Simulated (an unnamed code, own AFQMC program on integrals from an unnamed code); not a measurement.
# CH2B+ (singlet): AFQMC on the coupled-cluster ladder, cc-pVDZ, part 2 of 3

The steps go on from the part before.

### 13 r2SCAN (unrestricted)

in.yaml

```yaml
crystal:
  periodic: [false, false, false]
  atoms:
    - {symbol: B, position_ang: [0.000000, 0.000000, 0.649311]}
    - {symbol: C, position_ang: [0.000000, 0.000000, -0.700735]}
    - {symbol: H, position_ang: [0.000000, 0.000000, 1.821771]}
    - {symbol: H, position_ang: [0.000000, 0.000000, -1.770347]}
basis:
  gaussian: {orbitals: def2-TZVP}
total_charge: 1
magnetization: {spin_polarized: true, initial_magnetization: 0}
hamiltonian: {xc: {name: r2SCAN}}
```

Run with:

```console
$ dft run in.yaml --threads 1 --pin off --events-out ev --progress --plain --max-ram 1843MiB
```

Standard output (excerpt; [...] marks lines left out):

```text
Functional definition: r2SCAN
  name "r2SCAN"
  cite "Furness, Kaplan, Ning, Perdew & Sun, J. Phys. Chem. Lett. 11, 8208 (2020) doi:10.1021/acs.jpclett.0c02405"
  cite "Furness, Kaplan, Ning, Perdew & Sun, J. Phys. Chem. Lett. 11, 9248 (2020) doi:10.1021/acs.jpclett.0c03077"
  parent r2scan
[...]
437 factors; their error is unknown
[...]
mean field -1731.65977138 eV, -63.6373228372 hartree, gradient 5.4e-5 eV, S^2 1.008114; 4 other end points of the search recorded, 0 dependent functions left out
reference -1731.65978233 eV, -63.6373232396 hartree; 6, 6 occupied and 68, 68 virtual orbitals, 437 factors
Total energy: -1731.65978233 eV, -63.6373232396 hartree
```

Run time: 12 s. Hardware: 1 thread of Arm Neoverse N1, shared host.

From the report: ⟨S²⟩ of the determinant 1.008 (pure singlet: 0.00). The determinant is far from a pure spin state, so its energy mixes those of several spin states (harmless only where they are near-degenerate, as at dissociation).

### 14 PBE0 (unrestricted)

in.yaml, as its differences from that of step 13:

```diff
@@ -11,2 +11,3 @@
 magnetization: {spin_polarized: true, initial_magnetization: 0}
-hamiltonian: {xc: {name: r2SCAN}}
+hamiltonian: {xc: {name: PBE0}}
+output: {orbitals: {seedname: orbitals}}
```

Same command.

Standard output (excerpt; [...] marks lines left out):

```text
Functional definition: PBE0
  name "PBE0"
  cite "Adamo & Barone, J. Chem. Phys. 110, 6158 (1999) doi:10.1063/1.478522"
  cite "Perdew, Burke & Ernzerhof, Phys. Rev. Lett. 77, 3865 (1996) doi:10.1103/PhysRevLett.77.3865"
  parent pbe
[...]
437 factors; their error is unknown
[...]
mean field -1730.29414872 eV, -63.5871371299 hartree, gradient 2.0e-5 eV, S^2 1.004819; 4 other end points of the search recorded, 0 dependent functions left out
reference -1730.29417382 eV, -63.5871380525 hartree; 6, 6 occupied and 68, 68 virtual orbitals, 437 factors
Total energy: -1730.29417382 eV, -63.5871380525 hartree
```

Run time: 5.5 s. Hardware: 1 thread of Arm Neoverse N1, shared host.

From the report: ⟨S²⟩ of the determinant 1.005 (pure singlet: 0.00). The determinant is far from a pure spin state, so its energy mixes those of several spin states (harmless only where they are near-degenerate, as at dissociation).

### 15 B3LYP (unrestricted)

in.yaml, as its differences from that of step 14:

```diff
@@ -11,3 +11,2 @@
 magnetization: {spin_polarized: true, initial_magnetization: 0}
-hamiltonian: {xc: {name: PBE0}}
-output: {orbitals: {seedname: orbitals}}
+hamiltonian: {xc: {name: B3LYP}}
```

Same command.

Standard output (excerpt; [...] marks lines left out):

```text
Functional definition: B3LYP
  name "B3LYP"
  cite "Stephens, Devlin, Chabalowski & Frisch, J. Phys. Chem. 98, 11623 (1994) doi:10.1021/j100096a001"
  cite "Becke, Phys. Rev. A 38, 3098 (1988) doi:10.1103/PhysRevA.38.3098"
  cite "Lee, Yang & Parr, Phys. Rev. B 37, 785 (1988) doi:10.1103/PhysRevB.37.785"
  cite "Vosko, Wilk & Nusair, Can. J. Phys. 58, 1200 (1980) doi:10.1139/p80-159"
[...]
437 factors; their error is unknown
[...]
mean field -1732.96015674 eV, -63.6851111176 hartree, gradient 1.3e-5 eV, S^2 1.003487; 5 other end points of the search recorded, 0 dependent functions left out
reference -1732.96034388 eV, -63.6851179949 hartree; 6, 6 occupied and 68, 68 virtual orbitals, 437 factors
Total energy: -1732.96034388 eV, -63.6851179949 hartree
```

Run time: 7.5 s. Hardware: 1 thread of Arm Neoverse N1, shared host.

From the report: ⟨S²⟩ of the determinant 1.003 (pure singlet: 0.00). The determinant is far from a pure spin state, so its energy mixes those of several spin states (harmless only where they are near-degenerate, as at dissociation).

### 16 wB97M-V (unrestricted)

in.yaml, as its differences from that of step 15:

```diff
@@ -11,2 +11,3 @@
 magnetization: {spin_polarized: true, initial_magnetization: 0}
-hamiltonian: {xc: {name: B3LYP}}
+hamiltonian: {xc: {name: wB97M-V}}
+output: {orbitals: {seedname: orbitals}}
```

Same command.

Standard output (excerpt; [...] marks lines left out):

```text
Functional definition: wB97M-V
  name "wB97M-V"
  cite "Mardirossian & Head-Gordon, J. Chem. Phys. 144, 214110 (2016) doi:10.1063/1.4952647"
  cite "Becke, J. Chem. Phys. 107, 8554 (1997) doi:10.1063/1.475007"
  cite "Vydrov & Van Voorhis, J. Chem. Phys. 133, 244103 (2010) doi:10.1063/1.3521275"
  # Of w^i u^j: cxij and so on, Table III.
[...]
  gx(w, u) = 1 - cx + cx01*u + cx10*w
[...]
      + integral(e_c_pw_mod_opposite_spin*gos(b97_w_opposite, b97_u_opposite)) + vv10(b, c)
437 factors; their error is unknown
127 factors; integrals over basis functions are off by at most 3.2e-5 eV
[...]
mean field -1731.67721518 eV, -63.6379638849 hartree, gradient 2.0e-5 eV, S^2 1.001600; 5 other end points of the search recorded, 0 dependent functions left out
reference -1731.67725226 eV, -63.6379652475 hartree; 6, 6 occupied and 68, 68 virtual orbitals, 437 factors
Total energy: -1731.67725226 eV, -63.6379652475 hartree
```

It took 18 s on 1 thread of Arm Neoverse N1, shared host.

From the report: ⟨S²⟩ of the determinant 1.002 (pure singlet: 0.00). The determinant is far from a pure spin state, so its energy mixes those of several spin states (harmless only where they are near-degenerate, as at dissociation).

### 17 B2PLYP (unrestricted)

in.yaml, as its differences from that of step 16:

```diff
@@ -11,3 +11,3 @@
 magnetization: {spin_polarized: true, initial_magnetization: 0}
-hamiltonian: {xc: {name: wB97M-V}}
-output: {orbitals: {seedname: orbitals}}
+hamiltonian: {xc: {name: B2PLYP}}
+correlation: {electrons: outside_noble_gas}
```

The command is unchanged.

Standard output (excerpt; [...] marks lines left out):

```text
Functional definition: B2PLYP
  name "B2PLYP"
  cite "Grimme, J. Chem. Phys. 124, 034108 (2006) doi:10.1063/1.2148954"
  cite "Becke, Phys. Rev. A 38, 3098 (1988) doi:10.1103/PhysRevA.38.3098"
  cite "Lee, Yang & Parr, Phys. Rev. B 37, 785 (1988) doi:10.1103/PhysRevB.37.785"
[...]
492 factors; integrals over basis functions are off by at most 1.2e-3 eV
[...]
mean field -1729.52718072 eV, -63.5589515760 hartree, gradient 2.4e-6 eV, S^2 1.005512; 4 other end points of the search recorded, 0 dependent functions left out
2 core orbitals not correlated: weight in the atoms' cores, before any rotation towards them, 1.000 or more for the frozen orbitals, at most 0.000 for the correlated occupied ones
reference -1729.52729856 eV, -63.5589559064 hartree; 4, 4 occupied and 68, 68 virtual orbitals, 492 factors
second order -5.44825075 eV of doubles, -0.00000000 eV of singles
Total energy: -1730.99832626 eV, -63.6130151774 hartree
```

Run time: 6 s. Hardware: 1 thread of Arm Neoverse N1, shared host.

From the report: ⟨S²⟩ of the determinant 1.006 (pure singlet: 0.00). The determinant is far from a pure spin state, so its energy mixes those of several spin states (harmless only where they are near-degenerate, as at dissociation).

### 18 Phaseless AFQMC, CISD trial on RHF

It reads the integrals that the CCSD(T) run on this determinant wrote.

Run with:

```console
$ afqmc ham --method phaseless --trial cisd --walkers 70 --populations 1 --least-time 40 --time-step 0.005 --steps-per-block 50 --equilibration-blocks 28 --max-blocks 300 --target-error 0.00034 --factor-cut 1e-05 --seed 9066 --release-times 0.24,0.51,0.99,1.62,2.4 --release-step 0.03 --release-every 4 --taylor-order 6
```

Standard output:

```text
orbitals 36  electrons 4 4  factors 274 of 354
reference energy -63.24148373 Eh
CCSD correlation -0.18290456 Eh in 13 cycles, weight of the determinant in the CISD state 0.8761
energy of the start -63.424388 Eh
 block  time / (1/Eh)  mean weight  energy / Eh
     1     0.250  0.9991  -63.422731
     2     0.500  1.0010  -63.424564
     3     0.750  0.9988  -63.426366
     4     1.000  1.0011  -63.427880
     5     1.250  0.9965  -63.426880
     6     1.500  0.9998  -63.428945
     7     1.750  1.0005  -63.430240
     8     2.000  0.9987  -63.428337
     9     2.250  1.0015  -63.427558
    10     2.500  1.0010  -63.430266
    17     4.250  1.0011  -63.429288
    25     6.250  0.9985  -63.438133
    33     8.250  1.0001  -63.428054
    41    10.250  0.9986  -63.426876
    49    12.250  1.0003  -63.429623
    57    14.250  1.0005  -63.432686
    65    16.250  1.0006  -63.432539
    73    18.250  1.0010  -63.428764
    81    20.250  1.0001  -63.433643
    89    22.250  1.0007  -63.431150
    97    24.250  1.0027  -63.435866
   105    26.250  1.0036  -63.435481
   113    28.250  1.0002  -63.429741
   121    30.250  0.9998  -63.429601
   129    32.250  0.9992  -63.430017
   137    34.250  1.0001  -63.429662
   145    36.250  1.0001  -63.427912
   153    38.250  1.0000  -63.445317
   161    40.250  0.9990  -63.435673
   169    42.250  1.0001  -63.439341
   177    44.250  0.9993  -63.434385
   185    46.250  1.0011  -63.430206
   193    48.250  1.0012  -63.435649
   201    50.250  1.0025  -63.433270
   209    52.250  0.9997  -63.451264
   217    54.250  1.0004  -63.450661
   225    56.250  0.9988  -63.432460
   233    58.250  1.0009  -63.434896
   241    60.250  0.9988  -63.433873
   249    62.250  0.9989  -63.431956
   257    64.250  0.9992  -63.442871
   265    66.250  1.0007  -63.434043
   273    68.250  0.9981  -63.432278
   281    70.250  1.0001  -63.438061
   289    72.250  1.0006  -63.436817
   297    74.250  0.9979  -63.426684
   305    76.250  1.0001  -63.434990
   313    78.250  0.9993  -63.426864
   321    80.250  1.0010  -63.430637
blocks merged  error / Eh  count
     1  0.000295  300
     2  0.000362  150
     4  0.000448  75
     8  0.000548  37
    16  0.000675  18
    32  0.000864  9
released: time / (1/Eh)  energy / Eh  error  mean overlap
  0.24  -63.433751  0.000650  1.0021
  0.51  -63.434088  0.000491  1.0100
  0.99  -63.434651  0.000594  1.0050
  1.62  -63.434275  0.000664  0.9925
  2.40  -63.436332  0.000981  0.9821
energy -63.433680 +/- 0.000675 Eh
```

Energy -1726.1184 ± 0.0184 eV. Caveats: constraint bias not in the error; error above the target. The error still grows with block length (0.0149 to 0.0235 eV), so the bar may be too small.

### 19 Phaseless AFQMC, single-determinant trial on RHF (settings varied)

It reads the integrals that the CCSD(T) run on this determinant wrote.

Run with:

```console
$ afqmc ham --method phaseless --trial hf --walkers 40 --populations 1 --least-time 40 --time-step 0.01 --steps-per-block 5 --equilibration-blocks 60 --max-blocks 400 --target-error 0.00068 --factor-cut 0.0001 --seed 3678 --taylor-order 6
```

Standard output:

```text
orbitals 36  electrons 4 4  factors 234 of 354
reference energy -63.24148373 Eh
CCSD correlation -0.18290241 Eh in 13 cycles, weight of the determinant in the CISD state 0.8761
energy of the start -63.241484 Eh
 block  time / (1/Eh)  mean weight  energy / Eh
     1     0.050  1.0025  -63.259466
     2     0.100  1.0048  -63.272554
     3     0.150  1.0031  -63.287798
     4     0.200  0.9954  -63.301124
     5     0.250  1.0051  -63.316543
     6     0.300  0.9980  -63.334808
     7     0.350  1.0072  -63.339725
     8     0.400  1.0037  -63.349094
     9     0.450  1.0064  -63.364778
    10     0.500  1.0046  -63.367364
    12     0.600  1.0005  -63.378739
    23     1.150  0.9990  -63.396196
    34     1.700  0.9987  -63.406739
    45     2.250  0.9957  -63.434074
    56     2.800  1.0015  -63.417484
    67     3.350  1.0022  -63.426543
    78     3.900  1.0014  -63.434221
    89     4.450  0.9996  -63.429915
   100     5.000  1.0065  -63.421652
   111     5.550  0.9910  -63.463987
   122     6.100  0.9944  -63.385406
   133     6.650  1.0023  -63.392452
   144     7.200  0.9994  -63.394600
   155     7.750  0.9971  -63.416756
   166     8.300  0.9997  -63.411056
   177     8.850  0.9961  -63.427298
   188     9.400  0.9991  -63.403721
   199     9.950  1.0039  -63.436160
   210    10.500  1.0000  -63.420325
   221    11.050  1.0011  -63.414803
   232    11.600  0.9899  -63.435777
   243    12.150  1.0023  -63.451677
   254    12.700  1.0016  -63.458115
   265    13.250  0.9951  -63.466439
   276    13.800  1.0045  -63.478210
   287    14.350  1.0010  -63.446011
   298    14.900  0.9951  -63.519485
   309    15.450  1.0041  -63.455061
   320    16.000  1.0044  -63.454198
   331    16.550  1.0034  -63.502160
   342    17.100  0.9948  -63.455026
   353    17.650  0.9926  -63.435369
   364    18.200  0.9972  -63.431520
   375    18.750  0.9998  -63.467459
   386    19.300  1.0051  -63.483365
   397    19.850  0.9965  -63.448387
   408    20.400  0.9981  -63.396170
   419    20.950  0.9971  -63.400757
   430    21.500  0.9976  -63.421090
   441    22.050  0.9964  -63.440272
   452    22.600  0.9998  -63.465230
blocks merged  error / Eh  count
     1  0.001528  400
     2  0.002094  200
     4  0.002862  100
     8  0.003780  50
    16  0.004589  25
    32  0.006097  12
energy -63.440857 +/- 0.004589 Eh
```

Energy -1726.3137 ± 0.1249 eV. The run doesn't count as converged. Caveats: constraint bias not in the error; error not settled; halves of the run differ; error above the target. The error still grows with block length (0.1029 to 0.1659 eV), so the bar may be too small.

### 20 Phaseless AFQMC, CISD trial on RHF (settings varied)

It reads the integrals that the CCSD(T) run on this determinant wrote.

Run with:

```console
$ afqmc ham --method phaseless --trial cisd --walkers 10 --populations 1 --least-time 40 --time-step 0.02 --steps-per-block 10 --equilibration-blocks 15 --max-blocks 300 --target-error 0.00068 --factor-cut 1e-05 --seed 1684 --release-times 0.2,0.4 --release-step 0.1 --release-every 5 --taylor-order 4
```

Standard output:

```text
orbitals 36  electrons 4 4  factors 274 of 354
reference energy -63.24148373 Eh
CCSD correlation -0.18290456 Eh in 13 cycles, weight of the determinant in the CISD state 0.8761
energy of the start -63.424388 Eh
 block  time / (1/Eh)  mean weight  energy / Eh
     1     0.200  1.0010  -63.422405
     2     0.400  0.9836  -63.422592
     3     0.600  0.9851  -63.422505
     4     0.800  0.9813  -63.424933
     5     1.000  1.0069  -63.425876
     6     1.200  1.0089  -63.425163
     7     1.400  1.0131  -63.423581
     8     1.600  0.9902  -63.422866
     9     1.800  1.0096  -63.423741
    10     2.000  0.9853  -63.429729
    15     3.000  0.9909  -63.433299
    22     4.400  0.9989  -63.427792
    29     5.800  0.9882  -63.424900
    36     7.200  0.9968  -63.425309
    43     8.600  1.0133  -63.429795
    50    10.000  1.0139  -63.444115
    57    11.400  0.9899  -63.436093
    64    12.800  1.0145  -63.446044
    71    14.200  1.0117  -63.430735
    78    15.600  0.9860  -63.434533
    85    17.000  0.9950  -63.432635
    92    18.400  1.0091  -63.439911
    99    19.800  1.0332  -63.428823
   106    21.200  0.9957  -63.420878
   113    22.600  0.9938  -63.434474
   120    24.000  1.0199  -63.428120
   127    25.400  0.9962  -63.432173
   134    26.800  1.0153  -63.426693
   141    28.200  1.0099  -63.444634
   148    29.600  1.0051  -63.429226
   155    31.000  1.0195  -63.424888
   162    32.400  0.9872  -63.437252
   169    33.800  0.9948  -63.445887
   176    35.200  1.0181  -63.428203
   183    36.600  0.9851  -63.415551
   190    38.000  1.0185  -63.421887
   197    39.400  1.0010  -63.429658
   204    40.800  1.0095  -63.440350
   211    42.200  0.9846  -63.425414
   218    43.600  0.9933  -63.432256
   225    45.000  1.0145  -63.427854
   232    46.400  0.9909  -63.449207
   239    47.800  1.0221  -63.426218
   246    49.200  1.0028  -63.424214
   253    50.600  1.0071  -63.427822
   260    52.000  0.9910  -63.450481
   267    53.400  0.9854  -63.445571
   274    54.800  1.0303  -63.455688
   281    56.200  1.0123  -63.424270
   288    57.600  1.0059  -63.433276
   295    59.000  1.0083  -63.441272
   302    60.400  0.9983  -63.434822
   309    61.800  0.9785  -63.430709
blocks merged  error / Eh  count
     1  0.000610  300
     2  0.000744  150
     4  0.000895  75
     8  0.001088  37
    16  0.001241  18
    32  0.001559  9
released: time / (1/Eh)  energy / Eh  error  mean overlap
  0.20  -63.433746  0.001613  0.9925
  0.40  -63.434123  0.001637  0.9888
energy -63.432903 +/- 0.001241 Eh
```

Hardware: 1 thread of Arm Neoverse N1, shared host.

Energy -1726.0972 ± 0.0338 eV. Caveats: constraint bias not in the error; error above the target. The error still grows with block length (0.0296 to 0.0424 eV), so the bar may be too small.

(Continued in part 3 of 3.)
